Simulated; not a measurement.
PbO₂ (rutile, P4_2/mnm), plane-wave PAW r²SCAN, all energies at zero smearing, with the estimated change up to a 700 eV cutoff added, with one set of potentials and settings (totals compare only within such a set). Cell of 6 atoms (2 Pb, 4 O): -26111.445 eV.

| element | reference phase | E (eV/atom) |
|---|---|---|
| Pb | Fm-3m, 1 atoms in the cell | -11920.8594 |
| O | C2/m, 4 atoms in the cell, spin-polarised | -566.0281 |

Formation energy per atom, worked out: (-26111.445 − 2×(-11920.8594) − 4×(-566.0281))/6 = -0.936 eV/atom (-90 kJ per mol of atoms), at 0 K, without zero-point energy or fitted corrections.

Measured, for comparison: ΔH_f (eV/atom) -0.95 [room temperature; 298 K; as given in arXiv:1811.08952] against -0.94. The calculation is for a static lattice.

Symmetry was held in the r²SCAN relaxation. The references are the lowest solids computed at this level, not always the standard phases (solids in place of the gases). Spin–orbit coupling is left out wherever it is not named.

Potentials: the later of the program's two PAW sets.
